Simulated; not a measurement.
# BSiH2 (doublet): PBE0, B3LYP, CAM-B3LYP over a scan of the scale of all distances, cc-pVDZ, part 2 of 3

Gaussian basis; cc-pVDZ, all electrons in the functionals. Earlier steps stand in the parts before.

## 8. PBE0, 2.035

in.yaml reads:

```yaml
crystal:
  periodic: [false, false, false]
  atoms:
    - {symbol: Si, position_ang: [-0.172977, 0.000001, 1.005876]}
    - {symbol: B, position_ang: [0.180042, -0.000003, -2.954527]}
    - {symbol: H, position_ang: [1.444390, -2.455915, 1.830901]}
    - {symbol: H, position_ang: [1.444392, 2.455917, 1.830897]}
basis:
  gaussian: {orbitals: cc-pVDZ}
magnetization: {spin_polarized: true, initial_magnetization: 1}
hamiltonian: {xc: {name: PBE0}}
output: {forces: true, orbitals: {seedname: orbitals}}
```

Run with:

```bash
$ dft run in.yaml --threads 1 --pin off --events-out ev --progress --plain --max-ram 2393MiB
```

What it wrote:

```text
Functional definition: PBE0
  name "PBE0"
  cite "Adamo & Barone, J. Chem. Phys. 110, 6158 (1999) doi:10.1063/1.478522"
  cite "Perdew, Burke & Ernzerhof, Phys. Rev. Lett. 77, 3865 (1996) doi:10.1103/PhysRevLett.77.3865"
  parent pbe
  parameter a = 0.25
  parameter kappa = 0.804
  parameter beta = 0.06672455060314922
  exchange = (1 - a)*pbe_x(kappa = kappa, mu = beta*pi^2/3) + a*exact_x
  correlation = pbe_c(beta = beta)
406 factors; integrals over basis functions are off by at most 2.7e-4 eV
mean field evaluation 1: about -8561.4710 eV, gradient 1.6e1 eV
mean field evaluation 2: about -8457.3954 eV, gradient 7.3e1 eV
mean field evaluation 4: about -8492.1233 eV, gradient 7.1e1 eV
mean field evaluation 8: about -8567.4993 eV, gradient 1.1e0 eV
mean field evaluation 16: about -8568.5686 eV, gradient 2.5e-5 eV
mean field evaluation 32: about -8568.5237 eV, gradient 7.8e-2 eV
mean field evaluation 64: about -8568.5277 eV, gradient 6.7e-6 eV
mean field evaluation 96: about -8568.5025 eV, gradient 3.5e-1 eV
mean field evaluation 128: about -8568.5517 eV, gradient 5.2e-1 eV
mean field evaluation 160: about -8568.5686 eV, gradient 6.9e-6 eV
mean field -8568.56859039 eV, -314.8890877124 hartree, gradient 6.9e-6 eV, S^2 2.312495; 12 other end points of the search recorded, 0 dependent functions left out
the calculation of the forces begins
reference -8568.56862610 eV, -314.8890890249 hartree; 11, 10 occupied and 31, 32 virtual orbitals, 406 factors
Total energy: -8568.56862610 eV, -314.8890890249 hartree
Atom 0 at    -0.172977     0.000001     1.005876 Å, force     0.623037    -0.000000    -0.002400 eV/Å
Atom 1 at     0.180042    -0.000003    -2.954527 Å, force    -0.015136     0.000000     0.352332 eV/Å
Atom 2 at     1.444390    -2.455915     1.830901 Å, force    -0.303950     0.475424    -0.174966 eV/Å
Atom 3 at     1.444392     2.455917     1.830897 Å, force    -0.303951    -0.475424    -0.174966 eV/Å
Dipole moment:    -0.193523    -0.000000    -0.482180 e Å
```

Wall time 4.7 s (1 thread of Intel Xeon 6975P-C, shared host).

From the report: ⟨S²⟩ of the determinant 2.312 (pure doublet: 0.75). The determinant is far from a pure spin state, so its energy mixes those of several spin states (harmless only where they are near-degenerate, as at dissociation).

From 1.000: +788.4 kJ/mol.

## 9. PBE0, 2.430

in.yaml reads:

```yaml
crystal:
  periodic: [false, false, false]
  atoms:
    - {symbol: Si, position_ang: [-0.206553, 0.000001, 1.201119]}
    - {symbol: B, position_ang: [0.214989, -0.000003, -3.528011]}
    - {symbol: H, position_ang: [1.724750, -2.932616, 2.186285]}
    - {symbol: H, position_ang: [1.724753, 2.932619, 2.186280]}
basis:
  gaussian: {orbitals: cc-pVDZ}
magnetization: {spin_polarized: true, initial_magnetization: 1}
hamiltonian: {xc: {name: PBE0}}
output: {forces: true, orbitals: {seedname: orbitals}}
```

Same command.

What it wrote:

```text
Functional definition: PBE0
  name "PBE0"
  cite "Adamo & Barone, J. Chem. Phys. 110, 6158 (1999) doi:10.1063/1.478522"
  cite "Perdew, Burke & Ernzerhof, Phys. Rev. Lett. 77, 3865 (1996) doi:10.1103/PhysRevLett.77.3865"
  parent pbe
  parameter a = 0.25
  parameter kappa = 0.804
  parameter beta = 0.06672455060314922
  exchange = (1 - a)*pbe_x(kappa = kappa, mu = beta*pi^2/3) + a*exact_x
  correlation = pbe_c(beta = beta)
408 factors; integrals over basis functions are off by at most 3.2e-4 eV
mean field evaluation 1: about -8556.4644 eV, gradient 1.7e1 eV
mean field evaluation 2: about -8446.5045 eV, gradient 7.3e1 eV
mean field evaluation 4: about -8463.6746 eV, gradient 6.7e1 eV
mean field evaluation 8: about -8568.0007 eV, gradient 6.8e-1 eV
mean field evaluation 16: about -8568.0466 eV, gradient 5.2e-5 eV
mean field evaluation 32: about -8568.0188 eV, gradient 8.3e-1 eV
mean field evaluation 64: about -8567.9776 eV, gradient 2.5e-2 eV
mean field evaluation 96: about -8567.7597 eV, gradient 3.8e0 eV
mean field evaluation 128: about -8567.9186 eV, gradient 1.0e-1 eV
mean field evaluation 160: about -8568.0466 eV, gradient 2.2e-7 eV
mean field -8568.04663105 eV, -314.8699060604 hartree, gradient 2.2e-7 eV, S^2 2.672647; 12 other end points of the search recorded, 0 dependent functions left out
the calculation of the forces begins
reference -8568.04667159 eV, -314.8699075504 hartree; 11, 10 occupied and 31, 32 virtual orbitals, 408 factors
Total energy: -8568.04667159 eV, -314.8699075504 hartree
Atom 0 at    -0.206553     0.000001     1.201119 Å, force     0.141719    -0.000000    -0.018828 eV/Å
Atom 1 at     0.214989    -0.000003    -3.528011 Å, force    -0.005431     0.000000     0.096004 eV/Å
Atom 2 at     1.724750    -2.932616     2.186285 Å, force    -0.068144     0.104964    -0.038588 eV/Å
Atom 3 at     1.724753     2.932619     2.186280 Å, force    -0.068144    -0.104964    -0.038588 eV/Å
Dipole moment:    -0.041015    -0.000000    -0.164774 e Å
```

Wall time 6.5 s (1 thread of Intel Xeon 6975P-C, shared host).

From the report: ⟨S²⟩ of the determinant 2.673 (pure doublet: 0.75). The determinant is far from a pure spin state, so its energy mixes those of several spin states (harmless only where they are near-degenerate, as at dissociation).

From 1.000: +838.7 kJ/mol.

## 10. B3LYP, 0.881

in.yaml reads:

```yaml
crystal:
  periodic: [false, false, false]
  atoms:
    - {symbol: Si, position_ang: [-0.074886, 0.000000, 0.435468]}
    - {symbol: B, position_ang: [0.077945, -0.000001, -1.279085]}
    - {symbol: H, position_ang: [0.625311, -1.063224, 0.792641]}
    - {symbol: H, position_ang: [0.625312, 1.063225, 0.792639]}
basis:
  gaussian: {orbitals: cc-pVDZ}
magnetization: {spin_polarized: true, initial_magnetization: 1}
hamiltonian: {xc: {name: B3LYP}}
```

Same command.

What it wrote, shortened:

```text
Functional definition: B3LYP
  name "B3LYP"
  cite "Stephens, Devlin, Chabalowski & Frisch, J. Phys. Chem. 98, 11623 (1994) doi:10.1021/j100096a001"
  cite "Becke, Phys. Rev. A 38, 3098 (1988) doi:10.1103/PhysRevA.38.3098"
  cite "Lee, Yang & Parr, Phys. Rev. B 37, 785 (1988) doi:10.1103/PhysRevB.37.785"
  cite "Vosko, Wilk & Nusair, Can. J. Phys. 58, 1200 (1980) doi:10.1139/p80-159"
[...]
402 factors; integrals over basis functions are off by at most 8.2e-4 eV
[...]
mean field -8580.54372650 eV, -315.3291658476 hartree, gradient 3.8e-5 eV, S^2 0.755747; 3 other end points of the search recorded, 0 dependent functions left out
reference -8580.54392579 eV, -315.3291731710 hartree; 11, 10 occupied and 31, 32 virtual orbitals, 402 factors
Total energy: -8580.54392579 eV, -315.3291731710 hartree
```

It took 1.5 s on 1 thread of Intel Xeon 6975P-C, shared host.

From the report: ⟨S²⟩ of the determinant 0.756 (pure doublet: 0.75).

## 11. B3LYP, 1.000

in.yaml reads:

```yaml
crystal:
  periodic: [false, false, false]
  atoms:
    - {symbol: Si, position_ang: [-0.085001, 0.000000, 0.494288]}
    - {symbol: B, position_ang: [0.088473, -0.000001, -1.451856]}
    - {symbol: H, position_ang: [0.709774, -1.206838, 0.899706]}
    - {symbol: H, position_ang: [0.709775, 1.206839, 0.899704]}
basis:
  gaussian: {orbitals: cc-pVDZ}
magnetization: {spin_polarized: true, initial_magnetization: 1}
hamiltonian: {xc: {name: B3LYP}}
```

Launched as before.

What it wrote, shortened:

```text
Functional definition: B3LYP
  name "B3LYP"
  cite "Stephens, Devlin, Chabalowski & Frisch, J. Phys. Chem. 98, 11623 (1994) doi:10.1021/j100096a001"
  cite "Becke, Phys. Rev. A 38, 3098 (1988) doi:10.1103/PhysRevA.38.3098"
  cite "Lee, Yang & Parr, Phys. Rev. B 37, 785 (1988) doi:10.1103/PhysRevB.37.785"
  cite "Vosko, Wilk & Nusair, Can. J. Phys. 58, 1200 (1980) doi:10.1139/p80-159"
[...]
402 factors; integrals over basis functions are off by at most 9.7e-4 eV
[...]
mean field -8581.84439080 eV, -315.3769643787 hartree, gradient 1.9e-5 eV, S^2 0.775690; 3 other end points of the search recorded, 0 dependent functions left out
reference -8581.84459602 eV, -315.3769719205 hartree; 11, 10 occupied and 31, 32 virtual orbitals, 402 factors
Total energy: -8581.84459602 eV, -315.3769719205 hartree
```

Run time: 1 s. Hardware: 1 thread of Intel Xeon 6975P-C, shared host.

From the report: ⟨S²⟩ of the determinant 0.776 (pure doublet: 0.75).

## 12. B3LYP, 1.127

in.yaml reads:

```yaml
crystal:
  periodic: [false, false, false]
  atoms:
    - {symbol: Si, position_ang: [-0.095796, 0.000001, 0.557062]}
    - {symbol: B, position_ang: [0.099709, -0.000001, -1.636242]}
    - {symbol: H, position_ang: [0.799915, -1.360106, 1.013968]}
    - {symbol: H, position_ang: [0.799916, 1.360107, 1.013966]}
basis:
  gaussian: {orbitals: cc-pVDZ}
magnetization: {spin_polarized: true, initial_magnetization: 1}
hamiltonian: {xc: {name: B3LYP}}
```

The command is unchanged.

What it wrote, shortened:

```text
Functional definition: B3LYP
  name "B3LYP"
  cite "Stephens, Devlin, Chabalowski & Frisch, J. Phys. Chem. 98, 11623 (1994) doi:10.1021/j100096a001"
  cite "Becke, Phys. Rev. A 38, 3098 (1988) doi:10.1103/PhysRevA.38.3098"
  cite "Lee, Yang & Parr, Phys. Rev. B 37, 785 (1988) doi:10.1103/PhysRevB.37.785"
  cite "Vosko, Wilk & Nusair, Can. J. Phys. 58, 1200 (1980) doi:10.1139/p80-159"
[...]
406 factors; integrals over basis functions are off by at most 9.9e-4 eV
[...]
mean field -8581.27434805 eV, -315.3560156942 hartree, gradient 2.7e-5 eV, S^2 0.823576; 3 other end points of the search recorded, 0 dependent functions left out
reference -8581.27456341 eV, -315.3560236086 hartree; 11, 10 occupied and 31, 32 virtual orbitals, 406 factors
Total energy: -8581.27456341 eV, -315.3560236086 hartree
```

Run time: 1.3 s. Hardware: 1 thread of Intel Xeon 6975P-C, shared host.

From the report: ⟨S²⟩ of the determinant 0.824 (pure doublet: 0.75).

From 1.000: +55.0 kJ/mol.

## 13. B3LYP, 1.304

in.yaml reads:

```yaml
crystal:
  periodic: [false, false, false]
  atoms:
    - {symbol: Si, position_ang: [-0.110842, 0.000001, 0.644551]}
    - {symbol: B, position_ang: [0.115369, -0.000002, -1.893220]}
    - {symbol: H, position_ang: [0.925545, -1.573717, 1.173216]}
    - {symbol: H, position_ang: [0.925546, 1.573718, 1.173214]}
basis:
  gaussian: {orbitals: cc-pVDZ}
magnetization: {spin_polarized: true, initial_magnetization: 1}
hamiltonian: {xc: {name: B3LYP}}
```

Same command.

What it wrote, shortened:

```text
Functional definition: B3LYP
  name "B3LYP"
  cite "Stephens, Devlin, Chabalowski & Frisch, J. Phys. Chem. 98, 11623 (1994) doi:10.1021/j100096a001"
  cite "Becke, Phys. Rev. A 38, 3098 (1988) doi:10.1103/PhysRevA.38.3098"
  cite "Lee, Yang & Parr, Phys. Rev. B 37, 785 (1988) doi:10.1103/PhysRevB.37.785"
  cite "Vosko, Wilk & Nusair, Can. J. Phys. 58, 1200 (1980) doi:10.1139/p80-159"
[...]
406 factors; integrals over basis functions are off by at most 1.3e-3 eV
[...]
mean field -8579.42098952 eV, -315.2879060245 hartree, gradient 3.8e-5 eV, S^2 0.807957; 5 other end points of the search recorded, 0 dependent functions left out
reference -8579.42122224 eV, -315.2879145766 hartree; 11, 10 occupied and 31, 32 virtual orbitals, 406 factors
Total energy: -8579.42122224 eV, -315.2879145766 hartree
```

It took 1.9 s on 1 thread of Intel Xeon 6975P-C, shared host.

From the report: ⟨S²⟩ of the determinant 0.808 (pure doublet: 0.75).

From 1.000: +233.8 kJ/mol.

## 14. B3LYP, 1.528

in.yaml reads:

```yaml
crystal:
  periodic: [false, false, false]
  atoms:
    - {symbol: Si, position_ang: [-0.129882, 0.000001, 0.755272]}
    - {symbol: B, position_ang: [0.135187, -0.000002, -2.218436]}
    - {symbol: H, position_ang: [1.084534, -1.844049, 1.374750]}
    - {symbol: H, position_ang: [1.084536, 1.844050, 1.374747]}
basis:
  gaussian: {orbitals: cc-pVDZ}
magnetization: {spin_polarized: true, initial_magnetization: 1}
hamiltonian: {xc: {name: B3LYP}}
```

Same command.

What it wrote, shortened:

```text
Functional definition: B3LYP
  name "B3LYP"
  cite "Stephens, Devlin, Chabalowski & Frisch, J. Phys. Chem. 98, 11623 (1994) doi:10.1021/j100096a001"
  cite "Becke, Phys. Rev. A 38, 3098 (1988) doi:10.1103/PhysRevA.38.3098"
  cite "Lee, Yang & Parr, Phys. Rev. B 37, 785 (1988) doi:10.1103/PhysRevB.37.785"
  cite "Vosko, Wilk & Nusair, Can. J. Phys. 58, 1200 (1980) doi:10.1139/p80-159"
[...]
402 factors; integrals over basis functions are off by at most 1.2e-3 eV
[...]
mean field -8577.00758962 eV, -315.1992152140 hartree, gradient 2.5e-5 eV, S^2 0.781508; 5 other end points of the search recorded, 0 dependent functions left out
reference -8577.00784151 eV, -315.1992244706 hartree; 11, 10 occupied and 31, 32 virtual orbitals, 402 factors
Total energy: -8577.00784151 eV, -315.1992244706 hartree
```

Run time: 1.6 s. Hardware: 1 thread of Intel Xeon 6975P-C, shared host.

From the report: ⟨S²⟩ of the determinant 0.782 (pure doublet: 0.75).

From 1.000: +466.7 kJ/mol.

## 15. B3LYP, 1.722

in.yaml reads:

```yaml
crystal:
  periodic: [false, false, false]
  atoms:
    - {symbol: Si, position_ang: [-0.146372, 0.000001, 0.851164]}
    - {symbol: B, position_ang: [0.152350, -0.000002, -2.500096]}
    - {symbol: H, position_ang: [1.222231, -2.078175, 1.549293]}
    - {symbol: H, position_ang: [1.222232, 2.078177, 1.549290]}
basis:
  gaussian: {orbitals: cc-pVDZ}
magnetization: {spin_polarized: true, initial_magnetization: 1}
hamiltonian: {xc: {name: B3LYP}}
```

The command is unchanged.

What it wrote, shortened:

```text
Functional definition: B3LYP
  name "B3LYP"
  cite "Stephens, Devlin, Chabalowski & Frisch, J. Phys. Chem. 98, 11623 (1994) doi:10.1021/j100096a001"
  cite "Becke, Phys. Rev. A 38, 3098 (1988) doi:10.1103/PhysRevA.38.3098"
  cite "Lee, Yang & Parr, Phys. Rev. B 37, 785 (1988) doi:10.1103/PhysRevB.37.785"
  cite "Vosko, Wilk & Nusair, Can. J. Phys. 58, 1200 (1980) doi:10.1139/p80-159"
[...]
406 factors; integrals over basis functions are off by at most 8.3e-4 eV
[...]
mean field -8575.35204924 eV, -315.1383752273 hartree, gradient 1.0e-5 eV, S^2 1.229753; 5 other end points of the search recorded, 0 dependent functions left out
reference -8575.35231841 eV, -315.1383851189 hartree; 11, 10 occupied and 31, 32 virtual orbitals, 406 factors
Total energy: -8575.35231841 eV, -315.1383851189 hartree
```

Run time: 3 s. Hardware: 1 thread of Intel Xeon 6975P-C, shared host.

From the report: ⟨S²⟩ of the determinant 1.230 (pure doublet: 0.75).

From 1.000: +626.4 kJ/mol.

## 16. B3LYP, 2.035

in.yaml reads:

```yaml
crystal:
  periodic: [false, false, false]
  atoms:
    - {symbol: Si, position_ang: [-0.172977, 0.000001, 1.005876]}
    - {symbol: B, position_ang: [0.180042, -0.000003, -2.954527]}
    - {symbol: H, position_ang: [1.444390, -2.455915, 1.830901]}
    - {symbol: H, position_ang: [1.444392, 2.455917, 1.830897]}
basis:
  gaussian: {orbitals: cc-pVDZ}
magnetization: {spin_polarized: true, initial_magnetization: 1}
hamiltonian: {xc: {name: B3LYP}}
```

Launched as before.

What it wrote, shortened:

```text
Functional definition: B3LYP
  name "B3LYP"
  cite "Stephens, Devlin, Chabalowski & Frisch, J. Phys. Chem. 98, 11623 (1994) doi:10.1021/j100096a001"
  cite "Becke, Phys. Rev. A 38, 3098 (1988) doi:10.1103/PhysRevA.38.3098"
  cite "Lee, Yang & Parr, Phys. Rev. B 37, 785 (1988) doi:10.1103/PhysRevB.37.785"
  cite "Vosko, Wilk & Nusair, Can. J. Phys. 58, 1200 (1980) doi:10.1139/p80-159"
[...]
406 factors; integrals over basis functions are off by at most 2.7e-4 eV
[...]
mean field -8573.92477489 eV, -315.0859238624 hartree, gradient 5.7e-6 eV, S^2 2.108223; 12 other end points of the search recorded, 0 dependent functions left out
reference -8573.92507426 eV, -315.0859348640 hartree; 11, 10 occupied and 31, 32 virtual orbitals, 406 factors
Total energy: -8573.92507426 eV, -315.0859348640 hartree
```

Run time: 4.5 s. Hardware: 1 thread of Intel Xeon 6975P-C, shared host.

From the report: ⟨S²⟩ of the determinant 2.108 (pure doublet: 0.75). The determinant is far from a pure spin state, so its energy mixes those of several spin states (harmless only where they are near-degenerate, as at dissociation).

From 1.000: +764.1 kJ/mol.

## 17. B3LYP, 2.430

in.yaml reads:

```yaml
crystal:
  periodic: [false, false, false]
  atoms:
    - {symbol: Si, position_ang: [-0.206553, 0.000001, 1.201119]}
    - {symbol: B, position_ang: [0.214989, -0.000003, -3.528011]}
    - {symbol: H, position_ang: [1.724750, -2.932616, 2.186285]}
    - {symbol: H, position_ang: [1.724753, 2.932619, 2.186280]}
basis:
  gaussian: {orbitals: cc-pVDZ}
magnetization: {spin_polarized: true, initial_magnetization: 1}
hamiltonian: {xc: {name: B3LYP}}
```

Launched as before.

What it wrote, shortened:

```text
Functional definition: B3LYP
  name "B3LYP"
  cite "Stephens, Devlin, Chabalowski & Frisch, J. Phys. Chem. 98, 11623 (1994) doi:10.1021/j100096a001"
  cite "Becke, Phys. Rev. A 38, 3098 (1988) doi:10.1103/PhysRevA.38.3098"
  cite "Lee, Yang & Parr, Phys. Rev. B 37, 785 (1988) doi:10.1103/PhysRevB.37.785"
  cite "Vosko, Wilk & Nusair, Can. J. Phys. 58, 1200 (1980) doi:10.1139/p80-159"
[...]
408 factors; integrals over basis functions are off by at most 3.2e-4 eV
[...]
mean field -8573.26305519 eV, -315.0616061119 hartree, gradient 9.6e-6 eV, S^2 2.569142; 16 other end points of the search recorded, 0 dependent functions left out
reference -8573.26339266 eV, -315.0616185136 hartree; 11, 10 occupied and 31, 32 virtual orbitals, 408 factors
Total energy: -8573.26339266 eV, -315.0616185136 hartree
```

Run time: 8 s. Hardware: 1 thread of Intel Xeon 6975P-C, shared host.

From the report: ⟨S²⟩ of the determinant 2.569 (pure doublet: 0.75). The determinant is far from a pure spin state, so its energy mixes those of several spin states (harmless only where they are near-degenerate, as at dissociation).

From 1.000: +828.0 kJ/mol.

## 18. CAM-B3LYP, 0.881

in.yaml reads:

```yaml
crystal:
  periodic: [false, false, false]
  atoms:
    - {symbol: Si, position_ang: [-0.074886, 0.000000, 0.435468]}
    - {symbol: B, position_ang: [0.077945, -0.000001, -1.279085]}
    - {symbol: H, position_ang: [0.625311, -1.063224, 0.792641]}
    - {symbol: H, position_ang: [0.625312, 1.063225, 0.792639]}
basis:
  gaussian: {orbitals: cc-pVDZ}
magnetization: {spin_polarized: true, initial_magnetization: 1}
hamiltonian: {xc: {name: CAM-B3LYP}}
```

Same command.

What it wrote, shortened:

```text
Functional definition: CAM-B3LYP
  name "CAM-B3LYP"
  cite "Yanai, Tew & Handy, Chem. Phys. Lett. 393, 51 (2004) doi:10.1016/j.cplett.2004.06.011"
  cite "Iikura, Tsuneda, Yanai & Hirao, J. Chem. Phys. 115, 3540 (2001) doi:10.1063/1.1383587"
  cite "Becke, Phys. Rev. A 38, 3098 (1988) doi:10.1103/PhysRevA.38.3098"
  cite "Lee, Yang & Parr, Phys. Rev. B 37, 785 (1988) doi:10.1103/PhysRevB.37.785"
[...]
402 factors; integrals over basis functions are off by at most 8.2e-4 eV
154 factors; integrals over basis functions are off by at most 6.2e-6 eV
[...]
mean field -8579.24885142 eV, -315.2815800659 hartree, gradient 2.0e-5 eV, S^2 0.761559; 3 other end points of the search recorded, 0 dependent functions left out
reference -8579.24894841 eV, -315.2815836301 hartree; 11, 10 occupied and 31, 32 virtual orbitals, 402 factors
Total energy: -8579.24894841 eV, -315.2815836301 hartree
```

Run time: 1.9 s. Hardware: 1 thread of Intel Xeon 6975P-C, shared host.

From the report: ⟨S²⟩ of the determinant 0.762 (pure doublet: 0.75).

## 19. CAM-B3LYP, 1.000

in.yaml reads:

```yaml
crystal:
  periodic: [false, false, false]
  atoms:
    - {symbol: Si, position_ang: [-0.085001, 0.000000, 0.494288]}
    - {symbol: B, position_ang: [0.088473, -0.000001, -1.451856]}
    - {symbol: H, position_ang: [0.709774, -1.206838, 0.899706]}
    - {symbol: H, position_ang: [0.709775, 1.206839, 0.899704]}
basis:
  gaussian: {orbitals: cc-pVDZ}
magnetization: {spin_polarized: true, initial_magnetization: 1}
hamiltonian: {xc: {name: CAM-B3LYP}}
```

The command is unchanged.

What it wrote, shortened:

```text
Functional definition: CAM-B3LYP
  name "CAM-B3LYP"
  cite "Yanai, Tew & Handy, Chem. Phys. Lett. 393, 51 (2004) doi:10.1016/j.cplett.2004.06.011"
  cite "Iikura, Tsuneda, Yanai & Hirao, J. Chem. Phys. 115, 3540 (2001) doi:10.1063/1.1383587"
  cite "Becke, Phys. Rev. A 38, 3098 (1988) doi:10.1103/PhysRevA.38.3098"
  cite "Lee, Yang & Parr, Phys. Rev. B 37, 785 (1988) doi:10.1103/PhysRevB.37.785"
[...]
402 factors; integrals over basis functions are off by at most 9.7e-4 eV
154 factors; integrals over basis functions are off by at most 7.7e-6 eV
[...]
mean field -8580.49485874 eV, -315.3273699903 hartree, gradient 2.5e-5 eV, S^2 0.844131; 3 other end points of the search recorded, 0 dependent functions left out
reference -8580.49495854 eV, -315.3273736580 hartree; 11, 10 occupied and 31, 32 virtual orbitals, 402 factors
Total energy: -8580.49495854 eV, -315.3273736580 hartree
```

Run time: 2.1 s. Hardware: 1 thread of Intel Xeon 6975P-C, shared host.

From the report: ⟨S²⟩ of the determinant 0.844 (pure doublet: 0.75).

## 20. CAM-B3LYP, 1.127

in.yaml reads:

```yaml
crystal:
  periodic: [false, false, false]
  atoms:
    - {symbol: Si, position_ang: [-0.095796, 0.000001, 0.557062]}
    - {symbol: B, position_ang: [0.099709, -0.000001, -1.636242]}
    - {symbol: H, position_ang: [0.799915, -1.360106, 1.013968]}
    - {symbol: H, position_ang: [0.799916, 1.360107, 1.013966]}
basis:
  gaussian: {orbitals: cc-pVDZ}
magnetization: {spin_polarized: true, initial_magnetization: 1}
hamiltonian: {xc: {name: CAM-B3LYP}}
```

Launched as before.

What it wrote, shortened:

```text
Functional definition: CAM-B3LYP
  name "CAM-B3LYP"
  cite "Yanai, Tew & Handy, Chem. Phys. Lett. 393, 51 (2004) doi:10.1016/j.cplett.2004.06.011"
  cite "Iikura, Tsuneda, Yanai & Hirao, J. Chem. Phys. 115, 3540 (2001) doi:10.1063/1.1383587"
  cite "Becke, Phys. Rev. A 38, 3098 (1988) doi:10.1103/PhysRevA.38.3098"
  cite "Lee, Yang & Parr, Phys. Rev. B 37, 785 (1988) doi:10.1103/PhysRevB.37.785"
[...]
406 factors; integrals over basis functions are off by at most 9.9e-4 eV
154 factors; integrals over basis functions are off by at most 9.5e-6 eV
[...]
mean field -8579.88449360 eV, -315.3049394851 hartree, gradient 3.2e-5 eV, S^2 0.899827; 3 other end points of the search recorded, 0 dependent functions left out
reference -8579.88459829 eV, -315.3049433324 hartree; 11, 10 occupied and 31, 32 virtual orbitals, 406 factors
Total energy: -8579.88459829 eV, -315.3049433324 hartree
```

Run time: 1.3 s. Hardware: 1 thread of Intel Xeon 6975P-C, shared host.

From the report: ⟨S²⟩ of the determinant 0.900 (pure doublet: 0.75).

From 1.000: +58.9 kJ/mol.

(Part 2 of 3 ends here.)
